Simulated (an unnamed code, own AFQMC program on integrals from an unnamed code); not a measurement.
**CHAl (singlet): quantum Monte Carlo beside coupled cluster, 6-31G**

How near does AFQMC come to the top of the ladder for CHAl (singlet)?

Computed with the unnamed code, Gaussian basis, and an in-house AFQMC program on its integrals; all values are calculated. Level: 6-31G, frozen cores.

The runs, in order: Full CI; PBE (unrestricted); r2SCAN (unrestricted); PBE0 (unrestricted); B3LYP (unrestricted); wB97M-V (unrestricted); B2PLYP (unrestricted); CCSD(T) on RHF; Full CI; CCSDT(Q) on RHF; CCSDTQ on RHF; CCSD(T) on RHF; CCSD(T) on RHF; PBE (unrestricted); r2SCAN (unrestricted); PBE0 (unrestricted); B3LYP (unrestricted); wB97M-V (unrestricted); B2PLYP (unrestricted); Phaseless AFQMC, CISD trial on RHF; Phaseless AFQMC, single-determinant trial on RHF; Free-projection AFQMC, CISD trial on RHF; Phaseless AFQMC, CISD trial on RHF; Phaseless AFQMC, CISD trial on RHF; UHF; CCSD(T) on UHF; CCSDT(Q) on UHF; CCSDTQ on UHF; Phaseless AFQMC, CISD trial on UHF; Phaseless AFQMC, single-determinant trial on UHF; Free-projection AFQMC, CISD trial on UHF; Phaseless AFQMC, CISD trial on UHF; Phaseless AFQMC, CISD trial on UHF.

7 further runs of the same task are left out: 7 that didn't finish.

## 1. The system

The geometry is a PBE0/def2-TZVP stationary point (not a proven minimum).

3 atoms, charge 0, spin multiplicity 1.

Atoms are counted from 1 here; the program's logs count them from 0.

Bond lengths: Al1–C2 1.924 Å, Al1–H3 1.591 Å. Angles: C2–Al1–H3 180.0°.

As a file:

| atom | x (Å) | y (Å) | z (Å) |
| --- | --- | --- | --- |
| Al1 | 0.0000 | 0.0000 | 0.1108 |
| C2 | 0.0000 | 0.0000 | -1.8127 |
| H3 | 0.0000 | 0.0000 | 1.7019 |

## 2. Full CI

File in.yaml:

```yaml
crystal:
  periodic: [false, false, false]
  atoms:
    - {symbol: Al, position_ang: [0.000000, 0.000000, 0.110806]}
    - {symbol: C, position_ang: [0.000000, 0.000000, -1.812723]}
    - {symbol: H, position_ang: [0.000000, 0.000000, 1.701917]}
basis:
  gaussian: {orbitals: 6-31G}
correlation: {method: fci, electrons: outside_noble_gas}
```

Started as:

```bash
$ dft run in.yaml --threads 1 --pin off --events-out ev --progress --plain --max-ram 1843MiB
```

Standard output, cut to the lines that bear on the results:

```text
Functional definition: HF
  name "HF"
  cite "Fock, Z. Phys. 61, 126 (1930) doi:10.1007/BF01340294"
  parent pbe
[...]
501 factors; integrals over basis functions are off by at most 1.2e-7 eV
[...]
mean field -7620.89951820 eV, -280.0628916627 hartree, gradient 3.6e-6 eV, S^2 0.000000; 5 other end points of the search recorded, 0 dependent functions left out; unrestricted orbitals would lower it
[...]
determinant -7620.89951820 eV, -280.0628916627 hartree, with singles and doubles -7624.71268492 eV, -280.2030229551 hartree
determinant -7617.85172124 eV, -279.9508871901 hartree, with singles and doubles -7622.29511085 eV, -280.1141787465 hartree
6 core orbitals not correlated: weight in the atoms' cores, before any rotation towards them, 1.000 or more for the frozen orbitals, at most 0.000 for the correlated occupied ones
reference -7620.89951820 eV, -280.0628916627 hartree; 4, 4 occupied and 14, 14 virtual orbitals, 501 factors
state -7625.01049785 eV, -280.2139673783 hartree
Total energy: -7625.01049785 eV, -280.2139673783 hartree
```

Wall time 42 s (1 thread of Intel Xeon Platinum 8488C (Sapphire Rapids), shared host); peak memory 0.31 GiB.

From the report: 2,341,648 determinants, symmetry A1.

## 3. PBE (unrestricted)

in.yaml: that of step 2 with these lines changed.

```diff
@@ -8,2 +8,4 @@
   gaussian: {orbitals: 6-31G}
-correlation: {method: fci, electrons: outside_noble_gas}
+magnetization: {spin_polarized: true, initial_magnetization: 0}
+hamiltonian: {xc: {name: PBE}}
+output: {orbitals: {seedname: orbitals}}
```

The command is unchanged.

Standard output, cut to the lines that bear on the results:

```text
Functional definition: PBE
  name "PBE"
  cite "Perdew, Burke & Ernzerhof, Phys. Rev. Lett. 77, 3865 (1996) doi:10.1103/PhysRevLett.77.3865"
  parent pbe
[...]
297 factors; integrals over basis functions are off by at most 1.3e-4 eV
[...]
mean field -7637.49508139 eV, -280.6727673610 hartree, gradient 2.0e-5 eV, S^2 1.000000; 11 other end points of the search recorded, 0 dependent functions left out
reference -7637.49511924 eV, -280.6727687520 hartree; 10, 10 occupied and 14, 14 virtual orbitals, 297 factors
Total energy: -7637.49511924 eV, -280.6727687520 hartree
```

It took 4.3 s on 1 thread of Intel Xeon Platinum 8488C (Sapphire Rapids), shared host.

From the report: ⟨S²⟩ of the determinant 1.000 (pure singlet: 0.00). The determinant is far from a pure spin state, so its energy mixes those of several spin states (harmless only where they are near-degenerate, as at dissociation).

## 4. r2SCAN (unrestricted)

in.yaml: that of step 3 with these lines changed.

```diff
@@ -9,3 +9,2 @@
 magnetization: {spin_polarized: true, initial_magnetization: 0}
-hamiltonian: {xc: {name: PBE}}
-output: {orbitals: {seedname: orbitals}}
+hamiltonian: {xc: {name: r2SCAN}}
```

Same command.

Standard output, cut to the lines that bear on the results:

```text
Functional definition: r2SCAN
  name "r2SCAN"
  cite "Furness, Kaplan, Ning, Perdew & Sun, J. Phys. Chem. Lett. 11, 8208 (2020) doi:10.1021/acs.jpclett.0c02405"
  cite "Furness, Kaplan, Ning, Perdew & Sun, J. Phys. Chem. Lett. 11, 9248 (2020) doi:10.1021/acs.jpclett.0c03077"
  parent r2scan
[...]
297 factors; integrals over basis functions are off by at most 1.3e-4 eV
[...]
mean field -7641.17193063 eV, -280.8078890782 hartree, gradient 1.2e-5 eV, S^2 1.000001; 11 other end points of the search recorded, 0 dependent functions left out
reference -7641.17194603 eV, -280.8078896442 hartree; 10, 10 occupied and 14, 14 virtual orbitals, 297 factors
Total energy: -7641.17194603 eV, -280.8078896442 hartree
```

It took 8 s on 1 thread of Intel Xeon Platinum 8488C (Sapphire Rapids), shared host.

From the report: ⟨S²⟩ of the determinant 1.000 (pure singlet: 0.00). The determinant is far from a pure spin state, so its energy mixes those of several spin states (harmless only where they are near-degenerate, as at dissociation).

## 5. PBE0 (unrestricted)

in.yaml: that of step 4 with these lines changed.

```diff
@@ -9,2 +9,3 @@
 magnetization: {spin_polarized: true, initial_magnetization: 0}
-hamiltonian: {xc: {name: r2SCAN}}
+hamiltonian: {xc: {name: PBE0}}
+output: {orbitals: {seedname: orbitals}}
```

The command is unchanged.

Standard output, cut to the lines that bear on the results:

```text
Functional definition: PBE0
  name "PBE0"
  cite "Adamo & Barone, J. Chem. Phys. 110, 6158 (1999) doi:10.1063/1.478522"
  cite "Perdew, Burke & Ernzerhof, Phys. Rev. Lett. 77, 3865 (1996) doi:10.1103/PhysRevLett.77.3865"
  parent pbe
[...]
297 factors; integrals over basis functions are off by at most 1.3e-4 eV
[...]
mean field -7637.98201329 eV, -280.6906617783 hartree, gradient 1.3e-5 eV, S^2 1.000000; 7 other end points of the search recorded, 0 dependent functions left out
reference -7637.98204149 eV, -280.6906628145 hartree; 10, 10 occupied and 14, 14 virtual orbitals, 297 factors
Total energy: -7637.98204149 eV, -280.6906628145 hartree
```

Wall time 3.2 s (1 thread of Intel Xeon Platinum 8488C (Sapphire Rapids), shared host).

From the report: ⟨S²⟩ of the determinant 1.000 (pure singlet: 0.00). The determinant is far from a pure spin state, so its energy mixes those of several spin states (harmless only where they are near-degenerate, as at dissociation).

## 6. B3LYP (unrestricted)

in.yaml: that of step 5 with these lines changed.

```diff
@@ -9,3 +9,2 @@
 magnetization: {spin_polarized: true, initial_magnetization: 0}
-hamiltonian: {xc: {name: PBE0}}
-output: {orbitals: {seedname: orbitals}}
+hamiltonian: {xc: {name: B3LYP}}
```

Same command.

Standard output, cut to the lines that bear on the results:

```text
Functional definition: B3LYP
  name "B3LYP"
  cite "Stephens, Devlin, Chabalowski & Frisch, J. Phys. Chem. 98, 11623 (1994) doi:10.1021/j100096a001"
  cite "Becke, Phys. Rev. A 38, 3098 (1988) doi:10.1103/PhysRevA.38.3098"
  cite "Lee, Yang & Parr, Phys. Rev. B 37, 785 (1988) doi:10.1103/PhysRevB.37.785"
  cite "Vosko, Wilk & Nusair, Can. J. Phys. 58, 1200 (1980) doi:10.1139/p80-159"
[...]
297 factors; integrals over basis functions are off by at most 1.3e-4 eV
[...]
mean field -7643.20097847 eV, -280.8824552112 hartree, gradient 2.6e-5 eV, S^2 1.000000; 7 other end points of the search recorded, 0 dependent functions left out
reference -7643.20118489 eV, -280.8824627970 hartree; 10, 10 occupied and 14, 14 virtual orbitals, 297 factors
Total energy: -7643.20118489 eV, -280.8824627970 hartree
```

Wall time 2.4 s (1 thread of Intel Xeon Platinum 8488C (Sapphire Rapids), shared host).

From the report: ⟨S²⟩ of the determinant 1.000 (pure singlet: 0.00). The determinant is far from a pure spin state, so its energy mixes those of several spin states (harmless only where they are near-degenerate, as at dissociation).

## 7. wB97M-V (unrestricted)

in.yaml: that of step 6 with these lines changed.

```diff
@@ -9,2 +9,3 @@
 magnetization: {spin_polarized: true, initial_magnetization: 0}
-hamiltonian: {xc: {name: B3LYP}}
+hamiltonian: {xc: {name: wB97M-V}}
+output: {orbitals: {seedname: orbitals}}
```

The command is unchanged.

Standard output, cut to the lines that bear on the results:

```text
Functional definition: wB97M-V
  name "wB97M-V"
  cite "Mardirossian & Head-Gordon, J. Chem. Phys. 144, 214110 (2016) doi:10.1063/1.4952647"
  cite "Becke, J. Chem. Phys. 107, 8554 (1997) doi:10.1063/1.475007"
  cite "Vydrov & Van Voorhis, J. Chem. Phys. 133, 244103 (2010) doi:10.1063/1.3521275"
  # Of w^i u^j: cxij and so on, Table III.
[...]
  gx(w, u) = 1 - cx + cx01*u + cx10*w
[...]
297 factors; integrals over basis functions are off by at most 1.3e-4 eV
121 factors; integrals over basis functions are off by at most 3.0e-6 eV
[...]
mean field -7641.40038527 eV, -280.8162846314 hartree, gradient 1.8e-5 eV, S^2 1.000000; 6 other end points of the search recorded, 0 dependent functions left out
reference -7641.40042551 eV, -280.8162861102 hartree; 10, 10 occupied and 14, 14 virtual orbitals, 297 factors
Total energy: -7641.40042551 eV, -280.8162861102 hartree
```

Run time: 11 s. Hardware: 1 thread of Intel Xeon Platinum 8488C (Sapphire Rapids), shared host.

From the report: ⟨S²⟩ of the determinant 1.000 (pure singlet: 0.00). The determinant is far from a pure spin state, so its energy mixes those of several spin states (harmless only where they are near-degenerate, as at dissociation).

## 8. B2PLYP (unrestricted)

in.yaml: that of step 7 with these lines changed.

```diff
@@ -9,3 +9,3 @@
 magnetization: {spin_polarized: true, initial_magnetization: 0}
-hamiltonian: {xc: {name: wB97M-V}}
-output: {orbitals: {seedname: orbitals}}
+hamiltonian: {xc: {name: B2PLYP}}
+correlation: {electrons: outside_noble_gas}
```

Same command.

Standard output, cut to the lines that bear on the results:

```text
Functional definition: B2PLYP
  name "B2PLYP"
  cite "Grimme, J. Chem. Phys. 124, 034108 (2006) doi:10.1063/1.2148954"
  cite "Becke, Phys. Rev. A 38, 3098 (1988) doi:10.1103/PhysRevA.38.3098"
  cite "Lee, Yang & Parr, Phys. Rev. B 37, 785 (1988) doi:10.1103/PhysRevB.37.785"
[...]
297 factors; integrals over basis functions are off by at most 1.3e-4 eV
[...]
mean field -7636.50004477 eV, -280.6362004395 hartree, gradient 8.5e-6 eV, S^2 1.000000; 10 other end points of the search recorded, 0 dependent functions left out
6 core orbitals not correlated: weight in the atoms' cores, before any rotation towards them, 1.000 or more for the frozen orbitals, at most 0.000 for the correlated occupied ones
reference -7636.50017404 eV, -280.6362051901 hartree; 4, 4 occupied and 14, 14 virtual orbitals, 297 factors
second order -3.83262945 eV of doubles, -0.00000000 eV of singles
Total energy: -7637.53498399 eV, -280.6742337545 hartree
```

Wall time 4.1 s (1 thread of Intel Xeon Platinum 8488C (Sapphire Rapids), shared host).

From the report: ⟨S²⟩ of the determinant 1.000 (pure singlet: 0.00). The determinant is far from a pure spin state, so its energy mixes those of several spin states (harmless only where they are near-degenerate, as at dissociation).

## 9. CCSD(T) on RHF

in.yaml: that of step 8 with these lines changed.

```diff
@@ -8,4 +8,3 @@
   gaussian: {orbitals: 6-31G}
-magnetization: {spin_polarized: true, initial_magnetization: 0}
-hamiltonian: {xc: {name: B2PLYP}}
-correlation: {electrons: outside_noble_gas}
+magnetization: {spin_polarized: false}
+correlation: {method: ccsd_t, electrons: outside_noble_gas, hamiltonian_folder: ham}
```

Same command.

Standard output, cut to the lines that bear on the results:

```text
Functional definition: HF
  name "HF"
  cite "Fock, Z. Phys. 61, 126 (1930) doi:10.1007/BF01340294"
  parent pbe
[...]
297 factors; integrals over basis functions are off by at most 1.3e-4 eV
[...]
mean field -7620.89943144 eV, -280.0628884744 hartree, gradient 3.4e-6 eV, S^2 0.000000; 5 other end points of the search recorded, 0 dependent functions left out; unrestricted orbitals would lower it
[...]
reference -7620.89943144 eV, -280.0628884744 hartree; 4, 4 occupied and 14, 14 virtual orbitals, 297 factors
second order -3.05229118 eV of doubles, -0.00000000 eV of singles
cycle   1  -3.81330162 eV  change   -1.5e-4 eV  update   3.0e-3
[...]
cycle  12  -3.81519406 eV  change   -9.6e-7 eV  update   2.9e-6
perturbative correction -0.17512563 eV, -0.0064357483 hartree
Total energy: -7624.88975114 eV, -280.2095300184 hartree
```

Wall time 0.85 s (1 thread of Intel Xeon Platinum 8488C (Sapphire Rapids), shared host).

From the report: correlation -3.9903 eV; T1 0.031; largest double amplitude 0.18.

This run also writes the integrals to the folder ham.

## 10. Full CI

File in.yaml:

```yaml
hamiltonian:
  integrals:
    folder: ../ham
correlation: {method: fci}
```

Launched as before.

Standard output:

```text
Functional definition: HF
  name "HF"
  cite "Fock, Z. Phys. 61, 126 (1930) doi:10.1007/BF01340294"
  parent pbe
  exchange = exact_x
  correlation = 0
reference -7620.89943144 eV, -280.0628884744 hartree; 4, 4 occupied and 14, 14 virtual orbitals, 297 factors
state -7625.01039006 eV, -280.2139634172 hartree
Total energy: -7625.01039006 eV, -280.2139634172 hartree
```

Wall time 35 s (1 thread of Intel Xeon Platinum 8488C (Sapphire Rapids), shared host); peak memory 0.3 GiB.

From the report: 2,341,648 determinants.

## 11. CCSDT(Q) on RHF

File in.yaml:

```yaml
crystal:
  periodic: [false, false, false]
  atoms:
    - {symbol: Al, position_ang: [0.000000, 0.000000, 0.110806]}
    - {symbol: C, position_ang: [0.000000, 0.000000, -1.812723]}
    - {symbol: H, position_ang: [0.000000, 0.000000, 1.701917]}
basis:
  gaussian: {orbitals: 6-31G}
magnetization: {spin_polarized: false}
correlation: {method: ccsdt_q, electrons: outside_noble_gas}
```

Same command.

Standard output, cut to the lines that bear on the results:

```text
Functional definition: HF
  name "HF"
  cite "Fock, Z. Phys. 61, 126 (1930) doi:10.1007/BF01340294"
  parent pbe
[...]
501 factors; integrals over basis functions are off by at most 1.2e-7 eV
[...]
mean field -7620.89951820 eV, -280.0628916627 hartree, gradient 3.6e-6 eV, S^2 0.000000; 5 other end points of the search recorded, 0 dependent functions left out; unrestricted orbitals would lower it
[...]
reference -7620.89951820 eV, -280.0628916627 hartree; 4, 4 occupied and 14, 14 virtual orbitals, 501 factors
second order -3.05231900 eV of doubles, -0.00000000 eV of singles
cycle   1  -3.39350503 eV  change   -3.4e-1 eV  update   1.2e-1
[...]
cycle  36  -4.03175049 eV  change    2.8e-7 eV  update   5.0e-7
perturbative correction -0.04467394 eV, -0.0016417370 hartree
Total energy: -7624.97594263 eV, -280.2126974972 hartree
```

It took 2.4 s on 1 thread of Intel Xeon Platinum 8488C (Sapphire Rapids), shared host.

From the report: correlation -4.0764 eV; T1 0.029; largest double amplitude 0.29.

## 12. CCSDTQ on RHF

in.yaml: that of step 11 with these lines changed.

```diff
@@ -9,2 +9,2 @@
 magnetization: {spin_polarized: false}
-correlation: {method: ccsdt_q, electrons: outside_noble_gas}
+correlation: {method: ccsdtq, electrons: outside_noble_gas}
```

Launched as before.

Standard output, cut to the lines that bear on the results:

```text
Functional definition: HF
  name "HF"
  cite "Fock, Z. Phys. 61, 126 (1930) doi:10.1007/BF01340294"
  parent pbe
[...]
501 factors; integrals over basis functions are off by at most 1.2e-7 eV
[...]
mean field -7620.89951820 eV, -280.0628916627 hartree, gradient 3.6e-6 eV, S^2 0.000000; 5 other end points of the search recorded, 0 dependent functions left out; unrestricted orbitals would lower it
[...]
reference -7620.89951820 eV, -280.0628916627 hartree; 4, 4 occupied and 14, 14 virtual orbitals, 501 factors
second order -3.05231900 eV of doubles, -0.00000000 eV of singles
cycle   1  -3.39350468 eV  change   -3.4e-1 eV  update   1.2e-1
[...]
cycle  40  -4.10510826 eV  change    4.9e-7 eV  update   4.1e-7
WARN: these amplitudes may be one of several solutions (largest doubles amplitude 0.74, level shift 0.00 eV)
Total energy: -7625.00462646 eV, -280.2137516087 hartree
```

Run time: 13 s. Hardware: 1 thread of Intel Xeon Platinum 8488C (Sapphire Rapids), shared host.

From the report: correlation -4.1051 eV; T1 0.028; largest double amplitude 0.74. The report flags that the cluster equations may have other roots.

## 13. CCSD(T) on RHF

in.yaml: that of step 12 with these lines changed.

```diff
@@ -7,4 +7,4 @@
 basis:
-  gaussian: {orbitals: 6-31G}
+  gaussian: {orbitals: def2-TZVPP}
 magnetization: {spin_polarized: false}
-correlation: {method: ccsdtq, electrons: outside_noble_gas}
+correlation: {method: ccsd_t, electrons: outside_noble_gas}
```

The command is unchanged.

Standard output, cut to the lines that bear on the results:

```text
Functional definition: HF
  name "HF"
  cite "Fock, Z. Phys. 61, 126 (1930) doi:10.1007/BF01340294"
  parent pbe
[...]
527 factors; integrals over basis functions are off by at most 1.9e-3 eV
[...]
mean field -7622.72794701 eV, -280.1300851820 hartree, gradient 2.4e-6 eV, S^2 0.000000; 6 other end points of the search recorded, 0 dependent functions left out; unrestricted orbitals would lower it
[...]
reference -7622.72794701 eV, -280.1300851820 hartree; 4, 4 occupied and 77, 77 virtual orbitals, 527 factors
second order -5.32546592 eV of doubles, -0.00000000 eV of singles
cycle   1  -6.15415935 eV  change   -3.1e-1 eV  update   3.2e-2
[...]
cycle  14  -6.18452607 eV  change   -1.9e-6 eV  update   2.6e-6
perturbative correction -0.36148998 eV, -0.0132845119 hartree
Total energy: -7629.27396306 eV, -280.3706468350 hartree
```

It took 7.5 s on 1 thread of Intel Xeon Platinum 8488C (Sapphire Rapids), shared host.

From the report: correlation -6.5460 eV; T1 0.028; largest double amplitude 0.10.

(Part 1 of 4 ends here.)
